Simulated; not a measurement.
**SiP2H+ (quintet): correlated methods under varied settings**

Aim: run SiP2H+ (quintet) at one geometry under a spread of methods and options, and see what each costs and gives.

Computed with an electronic-structure code, Gaussian basis. Level: the settings change from run to run.

25 further runs of the same task are left out: 11 that didn't finish, 14 set aside as unsound or not needed.

## (1) The geometry

The geometry is a PBE0/def2-TZVP stationary point (not a proven minimum) of the parent state, kept for this charge and spin.

4 atoms, charge 1, spin multiplicity 5.

Atoms are counted from 1 here; the program's logs count them from 0.

Bond lengths: P1–Si2 2.115 Å, P1–H4 1.424 Å, Si2–P3 2.201 Å. Angles: Si2–P1–H4 96.7°, P1–Si2–P3 110.2°.

Geometry (Å):

```
P     0.0000   -0.4396    1.7121
Si    0.0000    0.8419    0.0290
P     0.0000   -0.3427   -1.8263
H     0.0000    0.5845    2.7017
```

## (2) NEVPT4(SD)(6,5)/STO-3G

The input, in.yaml:

```yaml
crystal:
  periodic: [false, false, false]
  atoms:
    - {symbol: P, position_ang: [0.000000, -0.439635, 1.712071]}
    - {symbol: Si, position_ang: [0.000000, 0.841866, 0.028977]}
    - {symbol: P, position_ang: [0.000000, -0.342749, -1.826264]}
    - {symbol: H, position_ang: [0.000000, 0.584513, 2.701693]}
basis:
  gaussian: {orbitals: STO-3G}
total_charge: 1
magnetization: {spin_polarized: false, initial_magnetization: 4}
correlation: {method: fic_nevpt4_sd, electrons: all, active_space: {window: {electrons: 6, orbitals: 5}}}
accuracy: high
```

Launch:

```console
> dft run in.yaml --threads 1 --pin off --events-out ev --progress --plain --max-ram 2393MiB
```

Standard output:

```text
Functional definition: HF
  name "HF"
  cite "Fock, Z. Phys. 61, 126 (1930) doi:10.1007/BF01340294"
  parent pbe
  exchange = exact_x
  correlation = 0
506 factors; integrals over basis functions are off by at most 5.5e-9 eV
mean field evaluation 1: about -26115.6987 eV, gradient 9.2e0 eV
mean field evaluation 2: about -26115.7314 eV, gradient 9.2e0 eV
mean field evaluation 4: about -26116.4309 eV, gradient 2.0e0 eV
mean field evaluation 8: about -26116.4803 eV, gradient 9.5e-3 eV
mean field evaluation 16: about -26112.3686 eV, gradient 1.1e1 eV
mean field evaluation 32: about -26113.1297 eV, gradient 7.3e0 eV
mean field -26116.48028844 eV, -959.7629482140 hartree, gradient 3.0e-8 eV, S^2 6.000000; 3 other end points of the search recorded, 0 dependent functions left out
reference -26116.48028844 eV, -959.7629482140 hartree; 24, 20 occupied and 4, 8 virtual orbitals, 506 factors
state -26116.48028844 eV, -959.7629482140 hartree
state -26116.48028844 eV, -959.7629482140 hartree; corrected -26119.04215752 eV, -959.8570951664 hartree
WARN: 1 active orbitals are nearly empty or full. The corrections depend on them more than the energy does, and are more stable in an active space without them
Total energy: -26119.04215752 eV, -959.8570951664 hartree
```

Run time: 1.3 s. Hardware: 1 thread of Arm Neoverse V2, shared host.

From the report: 3 determinants; active occupations 2.00, 1.00, 1.00, 1.00, 1.00. The report marks this result as in doubt.

## (3) MP2 on ROHF/cc-pVDZ

in.yaml: that of step 2 with these lines changed.

```diff
@@ -8,6 +8,6 @@
 basis:
-  gaussian: {orbitals: STO-3G}
+  gaussian: {orbitals: cc-pVDZ}
 total_charge: 1
 magnetization: {spin_polarized: false, initial_magnetization: 4}
-correlation: {method: fic_nevpt4_sd, electrons: all, active_space: {window: {electrons: 6, orbitals: 5}}}
+correlation: {method: mp2, electrons: valence}
 accuracy: high
```

Launched as before.

Standard output:

```text
Functional definition: HF
  name "HF"
  cite "Fock, Z. Phys. 61, 126 (1930) doi:10.1007/BF01340294"
  parent pbe
  exchange = exact_x
  correlation = 0
1259 factors; integrals over basis functions are off by at most 3.3e-9 eV
mean field evaluation 1: about -26411.2351 eV, gradient 9.3e0 eV
mean field evaluation 2: about -26411.2822 eV, gradient 9.3e0 eV
mean field evaluation 4: about -26412.1616 eV, gradient 2.0e0 eV
mean field evaluation 8: about -26412.2118 eV, gradient 2.7e-1 eV
mean field evaluation 16: about -26412.2138 eV, gradient 2.5e-8 eV
mean field -26412.21376787 eV, -970.6309531279 hartree, gradient 3.1e-8 eV, S^2 6.000000; 2 other end points of the search recorded, 0 dependent functions left out
mean field evaluation 32: about -26412.4592 eV, gradient 1.9e-1 eV
15 core orbitals not correlated: weight in the atoms' cores, before any rotation towards them, 1.000 or more for the frozen orbitals, at most 0.000 for the correlated occupied ones
reference -26412.21376787 eV, -970.6309531279 hartree; 9, 5 occupied and 35, 39 virtual orbitals, 1259 factors
second order -6.30322445 eV of doubles, -0.14177928 eV of singles
Total energy: -26418.65877160 eV, -970.8678026464 hartree
```

Wall time 2.3 s (1 thread of Arm Neoverse V2, shared host).

## (4) MP2 on ROHF/cc-pVDZ

in.yaml: that of step 3 with these lines changed.

```diff
@@ -11,3 +11,2 @@
 magnetization: {spin_polarized: false, initial_magnetization: 4}
-correlation: {method: mp2, electrons: valence}
-accuracy: high
+correlation: {method: mp2, electrons: outside_noble_gas}
```

The command is unchanged.

Standard output:

```text
Functional definition: HF
  name "HF"
  cite "Fock, Z. Phys. 61, 126 (1930) doi:10.1007/BF01340294"
  parent pbe
  exchange = exact_x
  correlation = 0
616 factors; integrals over basis functions are off by at most 9.6e-4 eV
mean field evaluation 1: about -26411.2387 eV, gradient 9.3e0 eV
mean field evaluation 2: about -26411.2812 eV, gradient 9.4e0 eV
mean field evaluation 4: about -26412.1608 eV, gradient 2.0e0 eV
mean field evaluation 8: about -26412.2117 eV, gradient 2.7e-1 eV
mean field evaluation 16: about -26411.3483 eV, gradient 4.4e0 eV
mean field -26412.21367665 eV, -970.6309497753 hartree, gradient 1.3e-6 eV, S^2 6.000000; 2 other end points of the search recorded, 0 dependent functions left out
mean field evaluation 32: about -26412.4615 eV, gradient 4.1e-2 eV
15 core orbitals not correlated: weight in the atoms' cores, before any rotation towards them, 1.000 or more for the frozen orbitals, at most 0.000 for the correlated occupied ones
reference -26412.21367665 eV, -970.6309497753 hartree; 9, 5 occupied and 35, 39 virtual orbitals, 616 factors
second order -6.30320526 eV of doubles, -0.14178017 eV of singles
Total energy: -26418.65866208 eV, -970.8677986213 hartree
```

It took 1.3 s on 1 thread of Arm Neoverse V2, shared host.

## (5) NEVPT2(8,7)/STO-3G

in.yaml: that of step 4 with these lines changed.

```diff
@@ -8,5 +8,6 @@
 basis:
-  gaussian: {orbitals: cc-pVDZ}
+  gaussian: {orbitals: STO-3G, point_charges: [{charge: -0.50, position_ang: [3.371, 0.308, -0.504]}]}
 total_charge: 1
 magnetization: {spin_polarized: false, initial_magnetization: 4}
-correlation: {method: mp2, electrons: outside_noble_gas}
+correlation: {method: sc_nevpt2, electrons: all, active_space: {window: {electrons: 8, orbitals: 7}}}
+scf: {lower_state_search: off}
```

The command is unchanged.

Standard output (excerpt; [...] marks lines left out):

```text
Functional definition: HF
  name "HF"
  cite "Fock, Z. Phys. 61, 126 (1930) doi:10.1007/BF01340294"
  parent pbe
[...]
299 factors; integrals over basis functions are off by at most 1.4e-5 eV
[...]
mean field -26118.59617364 eV, -959.8407055609 hartree, gradient 3.6e-6 eV, S^2 6.000000; 0 other end points of the search recorded, 0 dependent functions left out
reference -26118.59617364 eV, -959.8407055609 hartree; 24, 20 occupied and 4, 8 virtual orbitals, 299 factors
state -26118.95343427 eV, -959.8538346470 hartree
state -26118.95343427 eV, -959.8538346470 hartree; corrected -26120.60449137 eV, -959.9145098763 hartree
Total energy: -26120.60449137 eV, -959.9145098763 hartree
Checks for a lower state left out: stability, starts, cluster_reference, orbital_swaps, neighbouring_geometries, increment
```

Run time: 0.36 s. Hardware: 1 thread of Arm Neoverse V2, shared host.

From the report: 147 determinants; active occupations 1.99, 1.97, 1.00, 1.00, 1.00, 1.00, 0.03.

## (6) HF/cc-pVDZ

The input, in.yaml:

```yaml
crystal:
  periodic: [false, false, false]
  atoms:
    - {symbol: P, position_ang: [0.000000, -0.439635, 1.712071]}
    - {symbol: Si, position_ang: [0.000000, 0.841866, 0.028977]}
    - {symbol: P, position_ang: [0.000000, -0.342749, -1.826264]}
    - {symbol: H, position_ang: [0.000000, 0.584513, 2.701693]}
basis:
  gaussian: {orbitals: cc-pVDZ}
total_charge: 1
magnetization: {spin_polarized: false, initial_magnetization: 4}
hamiltonian: {xc: hf}
accuracy: high
output: {forces: true, orbitals: {seedname: orbitals}}
```

Same command.

Standard output (excerpt; [...] marks lines left out):

```text
Functional definition: HF
  name "HF"
  cite "Fock, Z. Phys. 61, 126 (1930) doi:10.1007/BF01340294"
  parent pbe
[...]
1259 factors; integrals over basis functions are off by at most 3.3e-9 eV
[...]
mean field -26412.21376787 eV, -970.6309531279 hartree, gradient 3.1e-8 eV, S^2 6.000000; 5 other end points of the search recorded, 0 dependent functions left out
[...]
reference -26412.21376787 eV, -970.6309531279 hartree; 24, 20 occupied and 35, 39 virtual orbitals, 1259 factors
Total energy: -26412.21376787 eV, -970.6309531279 hartree
Atom 0 at     0.000000    -0.439635     1.712071 Å, force    -0.000000    -1.029911     2.086923 eV/Å
Atom 1 at     0.000000     0.841866     0.028977 Å, force     0.000000     1.660149    -0.742079 eV/Å
Atom 2 at     0.000000    -0.342749    -1.826264 Å, force    -0.000000    -0.504277    -1.287397 eV/Å
Atom 3 at     0.000000     0.584513     2.701693 Å, force    -0.000000    -0.125961    -0.057448 eV/Å
Dipole moment:    -0.000000     0.465181     0.164944 e Å
```

Wall time 3.7 s (1 thread of Arm Neoverse V2, shared host).

## (7) CISD/6-31G

in.yaml: that of step 6 with these lines changed.

```diff
@@ -8,7 +8,7 @@
 basis:
-  gaussian: {orbitals: cc-pVDZ}
+  gaussian: {orbitals: 6-31G}
 total_charge: 1
 magnetization: {spin_polarized: false, initial_magnetization: 4}
-hamiltonian: {xc: hf}
+correlation: {active_space: {ras: {orbitals: [5, 4, 17], electrons: 14, max_holes: 2, max_particles: 2}, fixed_orbitals: true}}
 accuracy: high
-output: {forces: true, orbitals: {seedname: orbitals}}
+output: {forces: true}
```

Launched as before.

Standard output (excerpt; [...] marks lines left out):

```text
Functional definition: HF
  name "HF"
  cite "Fock, Z. Phys. 61, 126 (1930) doi:10.1007/BF01340294"
  parent pbe
[...]
879 factors; integrals over basis functions are off by at most 3.1e-9 eV
[...]
mean field -26408.10347454 eV, -970.4799026337 hartree, gradient 4.0e-8 eV, S^2 6.000000; 6 other end points of the search recorded, 0 dependent functions left out
reference -26408.10347454 eV, -970.4799026337 hartree; 24, 20 occupied and 17, 21 virtual orbitals, 879 factors
state -26411.48770788 eV, -970.6042709153 hartree
[...]
Total energy: -26411.48770788 eV, -970.6042709153 hartree
Atom 0 at     0.000000    -0.439635     1.712071 Å, force     0.000000    -2.281442     2.940578 eV/Å
Atom 1 at     0.000000     0.841866     0.028977 Å, force     0.000000     3.580188    -0.872748 eV/Å
Atom 2 at     0.000000    -0.342749    -1.826264 Å, force    -0.000000    -1.452109    -2.696345 eV/Å
Atom 3 at     0.000000     0.584513     2.701693 Å, force    -0.000000     0.153363     0.628515 eV/Å
Dipole moment:     0.000000     0.453807     0.177407 e Å
```

Wall time 7 s (1 thread of Arm Neoverse V2, shared host).

From the report: 98,636 determinants.

## (8) CCSD(T) on ROHF/cc-pVDZ

The input, in.yaml:

```yaml
crystal:
  periodic: [false, false, false]
  atoms:
    - {symbol: P, position_ang: [0.000000, -0.439635, 1.712071]}
    - {symbol: Si, position_ang: [0.000000, 0.841866, 0.028977]}
    - {symbol: P, position_ang: [0.000000, -0.342749, -1.826264]}
    - {symbol: H, position_ang: [0.000000, 0.584513, 2.701693]}
basis:
  gaussian: {orbitals: cc-pVDZ}
total_charge: 1
magnetization: {spin_polarized: false, initial_magnetization: 4}
correlation: {method: ccsd_t, electrons: outside_noble_gas, diis_vectors: 2}
```

Same command.

Standard output (excerpt; [...] marks lines left out):

```text
Functional definition: HF
  name "HF"
  cite "Fock, Z. Phys. 61, 126 (1930) doi:10.1007/BF01340294"
  parent pbe
[...]
616 factors; integrals over basis functions are off by at most 9.6e-4 eV
[...]
mean field -26412.21367665 eV, -970.6309497753 hartree, gradient 1.3e-6 eV, S^2 6.000000; 4 other end points of the search recorded, 0 dependent functions left out
[...]
determinant -26412.21367665 eV, -970.6309497753 hartree, with singles and doubles -26419.95177804 eV, -970.9153197564 hartree
determinant -26410.76375063 eV, -970.5776659772 hartree, with singles and doubles -26419.09503850 eV, -970.8838351592 hartree
determinant -26409.77012997 eV, -970.5411510913 hartree, with singles and doubles -26417.83468337 eV, -970.8375179623 hartree
15 core orbitals not correlated: weight in the atoms' cores, before any rotation towards them, 1.000 or more for the frozen orbitals, at most 0.000 for the correlated occupied ones
reference -26412.21367665 eV, -970.6309497753 hartree; 9, 5 occupied and 35, 39 virtual orbitals, 616 factors
second order -6.30320526 eV of doubles, -0.14178017 eV of singles
cycle   1  -7.73834078 eV  change   -2.4e-4 eV  update   1.6e-3
[...]
cycle  11  -7.73924026 eV  change    1.0e-5 eV  update   5.8e-6
perturbative correction -0.30488760 eV, -0.0112044128 hartree
Total energy: -26420.25780451 eV, -970.9265660218 hartree
```

Run time: 4.3 s. Hardware: 1 thread of Arm Neoverse V2, shared host.

From the report: correlation -8.0441 eV; T1 0.031; largest double amplitude 0.05.

## (9) CCSD(T) on ROHF/cc-pVDZ

in.yaml: that of step 8 with these lines changed.

```diff
@@ -11,2 +11,5 @@
 magnetization: {spin_polarized: false, initial_magnetization: 4}
-correlation: {method: ccsd_t, electrons: outside_noble_gas, diis_vectors: 2}
+correlation: {method: ccsd_t, electrons: outside_noble_gas}
+accuracy: high
+scf: {lower_state_search: off}
+output: {forces: true}
```

The command is unchanged.

Standard output (excerpt; [...] marks lines left out):

```text
Functional definition: HF
  name "HF"
  cite "Fock, Z. Phys. 61, 126 (1930) doi:10.1007/BF01340294"
  parent pbe
[...]
1259 factors; integrals over basis functions are off by at most 3.3e-9 eV
[...]
mean field -26412.21376787 eV, -970.6309531279 hartree, gradient 3.1e-8 eV, S^2 6.000000; 0 other end points of the search recorded, 0 dependent functions left out
15 core orbitals not correlated: weight in the atoms' cores, before any rotation towards them, 1.000 or more for the frozen orbitals, at most 0.000 for the correlated occupied ones
reference -26412.21376787 eV, -970.6309531279 hartree; 9, 5 occupied and 35, 39 virtual orbitals, 1259 factors
second order -6.30322445 eV of doubles, -0.14177928 eV of singles
cycle   1  -7.33256565 eV  change   -8.9e-1 eV  update   9.3e-2
[...]
cycle  28  -7.73924147 eV  change   3.9e-10 eV  update  9.7e-10
perturbative correction -0.30488725 eV, -0.0112043997 hartree
[...]
Total energy: -26420.25789659 eV, -970.9265694057 hartree
Atom 0 at     0.000000    -0.439635     1.712071 Å, force    -0.000000    -1.626870     2.057254 eV/Å
Atom 1 at     0.000000     0.841866     0.028977 Å, force     0.000000     2.346777    -0.657658 eV/Å
Atom 2 at     0.000000    -0.342749    -1.826264 Å, force    -0.000000    -0.848858    -1.571825 eV/Å
Atom 3 at     0.000000     0.584513     2.701693 Å, force    -0.000000     0.128951     0.172229 eV/Å
Dipole moment:    -0.000000     0.290402     0.158344 e Å
Checks for a lower state left out: starts, cluster_reference, orbital_swaps, neighbouring_geometries, increment
```

Wall time 16 s (1 thread of Arm Neoverse V2, shared host); peak memory 0.35 GiB.

From the report: correlation -8.0441 eV; T1 0.031; largest double amplitude 0.05.

## (10) CISD/def2-mTZVP

in.yaml: that of step 9 with these lines changed.

```diff
@@ -8,8 +8,5 @@
 basis:
-  gaussian: {orbitals: cc-pVDZ}
+  gaussian: {orbitals: def2-mTZVP}
 total_charge: 1
 magnetization: {spin_polarized: false, initial_magnetization: 4}
-correlation: {method: ccsd_t, electrons: outside_noble_gas}
-accuracy: high
-scf: {lower_state_search: off}
-output: {forces: true}
+correlation: {active_space: {ras: {orbitals: [5, 4, 45], electrons: 14, max_holes: 2, max_particles: 2}, fixed_orbitals: true}}
```

Same command.

Standard output:

```text
Functional definition: HF
  name "HF"
  cite "Fock, Z. Phys. 61, 126 (1930) doi:10.1007/BF01340294"
  parent pbe
  exchange = exact_x
  correlation = 0
564 factors; integrals over basis functions are off by at most 1.2e-3 eV
mean field evaluation 1: about -26410.9642 eV, gradient 1.0e1 eV
mean field evaluation 2: about -26410.9698 eV, gradient 1.0e1 eV
mean field evaluation 4: about -26411.9593 eV, gradient 2.1e0 eV
mean field evaluation 8: about -26412.0142 eV, gradient 4.1e-3 eV
mean field evaluation 16: about -26411.8949 eV, gradient 1.6e0 eV
mean field -26412.01417532 eV, -970.6236182367 hartree, gradient 3.6e-6 eV, S^2 6.000000; 2 other end points of the search recorded, 0 dependent functions left out
reference -26412.01417532 eV, -970.6236182367 hartree; 24, 20 occupied and 45, 49 virtual orbitals, 564 factors
state -26418.56178561 eV, -970.8642384768 hartree
Total energy: -26418.56178561 eV, -970.8642384768 hartree
```

Run time: 30 s. Hardware: 1 thread of Arm Neoverse V2, shared host; peak memory 0.26 GiB.

From the report: 685,818 determinants.

## (11) All runs side by side

Where basis and cores are those of an earlier RCCSDT(Q)/cc-pVDZ run (-26420.3379 eV), and the state is the same kind, the miss against it is given. † marks a result that the program doubts.

```tsv
level	correlated	functions	energy (eV)	from RCCSDT(Q) (meV)	time
NEVPT4(SD)(6,5)/STO-3G †	all	28	-26119.0422		1.3 s
MP2 on ROHF/cc-pVDZ	valence	59	-26418.6588	1679.1	2.3 s
MP2 on ROHF/cc-pVDZ	outside noble gas	59	-26418.6587	1679.2	1.3 s
NEVPT2(8,7)/STO-3G (beside a point charge)	all	28	-26120.6045		0.36 s
HF/cc-pVDZ		59	-26412.2138	8124.1	3.7 s
CISD/6-31G	outside noble gas	41	-26411.4877		7 s
CCSD(T) on ROHF/cc-pVDZ	outside noble gas	59	-26420.2578	80.1	4.3 s
CCSD(T) on ROHF/cc-pVDZ	outside noble gas	59	-26420.2579	80.0	16 s
CISD/def2-mTZVP	valence	69	-26418.5618		30 s
```

## (12) Summary of results

| quantity | value |
| --- | --- |
| runs | 9 |
| quickest | NEVPT2(8,7)/STO-3G (beside a point charge), 0.36 s |
| slowest | CISD/def2-mTZVP, 30 s |

What this shows: Total energies in different bases, with other cores or another treatment of relativity can't be set against each other. CISD/def2-mTZVP took 83 times as long as NEVPT2(8,7)/STO-3G (beside a point charge); the jobs differ in more than the method. Among the correlated runs with a miss given, it spans +80 to +1679 meV. Hartree-Fock, CASSCF and CASCI lack dynamic correlation by design.
